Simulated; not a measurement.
# BNH₂+ (doublet): inputs that go wrong

3 inputs are run for BNH₂+ (doublet) as typed; the log has to tell whether the result can be used and what must change.

The runs use an electronic-structure code, Gaussian basis; the settings change from run to run.

22 further runs of the same task are left out: 9 that didn't finish, 13 set aside as unsound or not needed.

**1. The system**

The geometry is a PBE0/def2-TZVP stationary point (not a proven minimum) of the parent state, kept for this charge and spin.

4 atoms, charge 1, spin multiplicity 2.

Atoms are counted from 1 here; the program's logs count them from 0.

Bond lengths: B1–N2 1.376 Å, B1–H3 1.215 Å, N2–H4 1.012 Å. Angles: N2–B1–H3 113.0°, B1–N2–H4 139.9°.

**2. Input 1**

in.yaml

```yaml
crystal:
  periodic: [false, false, false]
  atoms:
    - {symbol: B, position_ang: [0.000000, -0.124007, 0.773899]}
    - {symbol: N, position_ang: [0.000000, -0.022422, -0.597982]}
    - {symbol: H, position_ang: [0.000000, 0.956413, 1.330586]}
    - {symbol: H, position_ang: [0.000000, 0.685254, -1.321528]}
basis:
  gaussian: {orbitals: cc-pVDZ}
total_charge: 1
magnetization: {spin_polarized: false, initial_magnetization: 1}
correlation: {method: fic_mrcisd_q, electrons: outside_noble_gas, active_space: {window: {electrons: 3, orbitals: 3}, states: [{multiplicity: 2, weights: [1, 1]}], root: 5}}
```

Run with:

```
$ dft run in.yaml --threads 1 --pin off --events-out ev --progress --plain --max-ram 2393MiB
```

The log of the run:

```text
Error: the active space averages no state 5, counted from zero
```

It took 0.03 s on 1 thread of Arm Neoverse V2, shared host.

**Diagnosis.** The run was refused. The root asked for lies beyond the states averaged. Cure: average more states or name a lower root.

**3. Input 2**

in.yaml

```yaml
crystal:
  periodic: [false, false, false]
  atoms:
    - {symbol: B, position_ang: [0.000000, 0.277578, -0.547982]}
    - {symbol: N, position_ang: [0.000000, -0.022422, -0.597982]}
    - {symbol: H, position_ang: [0.000000, 0.956413, 1.330586]}
    - {symbol: H, position_ang: [0.000000, 0.685254, -1.321528]}
basis:
  gaussian: {orbitals: STO-3G, fitting: {mean_field: def2-universal-jkfit}, point_charges: [{charge: 1.00, position_ang: [4.251, 0.717, 0.338]}]}
total_charge: 1
magnetization: {spin_polarized: true, initial_magnetization: 1}
correlation: {method: ccsd, electrons: outside_noble_gas}
scf: {omitted_lower_state_checks: [cluster_reference]}
```

Launched as before.

The log of the run, shortened:

```text
Functional definition: HF
  name "HF"
  cite "Fock, Z. Phys. 61, 126 (1930) doi:10.1007/BF01340294"
  parent pbe
[...]
188 factors; integrals over basis functions are off by at most 7.0e-3 eV
[...]
mean field -1686.50389061 eV, -61.9778748265 hartree, gradient 2.8e-6 eV, S^2 0.751290; 0 other end points of the search recorded, 0 dependent functions left out
2 core orbitals not correlated: weight in the atoms' cores, before any rotation towards them, 0.996 or more for the frozen orbitals, at most 0.004 for the correlated occupied ones
reference -1686.50389061 eV, -61.9778748265 hartree; 5, 4 occupied and 5, 6 virtual orbitals, 188 factors
second order -1.11637627 eV of doubles, -0.00000000 eV of singles
cycle   1  -1.30377707 eV  change   -1.9e-1 eV  update   2.7e-2
[...]
cycle   8  -1.37415349 eV  change    1.2e-6 eV  update   5.6e-6
Total energy: -1687.87804410 eV, -62.0283740360 hartree
Checks for a lower state left out: cluster_reference
```

Run time: 0.09 s. Hardware: 1 thread of Arm Neoverse V2, shared host.

What is wrong: The run converged, which proves nothing about the input. One atom lies on top of another. The shortest distance is 0.30 Å, against 1.01 Å in the geometry of step 1. Its energy belongs to another geometry. Fix: restore its position.

**4. Input 3**

in.yaml

```yaml
crystal:
  periodic: [false, false, false]
  atoms:
    - {symbol: B, position_ang: [0.000000, -0.124007, 0.773899]}
    - {symbol: N, position_ang: [0.000000, -0.022422, -0.597982]}
    - {symbol: H, position_ang: [0.000000, 0.956413, 1.330586]}
    - {symbol: H, position_ang: [0.000000, 0.685254, -1.321528]}
basis:
  gaussian: {orbitals: def2-mTZVP, point_charges: [{charge: -0.50, position_ang: [3.284, -0.812, -0.009]}]}
total_charge: 1
magnetization: {spin_polarized: false, initial_magnetization: 1}
correlation: {active_space: {window: {electrons: 3, orbitals: 3}, states: [{multiplicity: 2, irrep: 12, weights: [1]}]}}
accuracy: high
scf: {lower_state_search: off}
```

Launched as before.

The log of the run:

```text
Functional definition: HF
  name "HF"
  cite "Fock, Z. Phys. 61, 126 (1930) doi:10.1007/BF01340294"
  parent pbe
  exchange = exact_x
  correlation = 0
these checks for a lower state are left out or cut short: stability, starts, cluster_reference, orbital_swaps, neighbouring_geometries, increment
839 factors; integrals over basis functions are off by at most 3.8e-9 eV
mean field evaluation 1: about -2167.0098 eV, gradient 5.4e1 eV
mean field evaluation 2: about -2167.0114 eV, gradient 5.4e1 eV
mean field evaluation 4: about -2175.4536 eV, gradient 5.4e0 eV
mean field evaluation 8: about -2176.0195 eV, gradient 2.2e-1 eV
mean field evaluation 16: about -2176.0308 eV, gradient 3.0e-8 eV
mean field -2176.03083617 eV, -79.9676582627 hartree, gradient 8.8e-9 eV, S^2 0.750000; 0 other end points of the search recorded, 0 dependent functions left out
reference -2176.03083617 eV, -79.9676582627 hartree; 7, 6 occupied and 37, 38 virtual orbitals, 839 factors
Error: the irrep 12 is not accepted for these orbitals, which take A, or 1 to 1
```

Run time: 0.3 s. Hardware: 1 thread of Arm Neoverse V2, shared host.

Diagnosis: The run stopped with an error. The symmetry label isn't in the molecule's group. To mend it, name an irrep that the log lists.

**5. Summary**

```tsv
input	level	ended	cause	time
1	MRCISD+Q(3,3)/cc-pVDZ	refused	the root asked for lies beyond the states averaged	0.03 s
2	CCSD on UHF/STO-3G	converged	one atom lies on top of another	0.09 s
3	CASSCF(3,3)/def2-mTZVP	stopped by an error	the symmetry label isn't in the molecule's group	0.3 s
```

1 refused, 1 converged, 1 stopped by an error. The input that converges on a wrong geometry or spin is the dangerous one: no error points at it, so geometry and ⟨S²⟩ have to be checked.
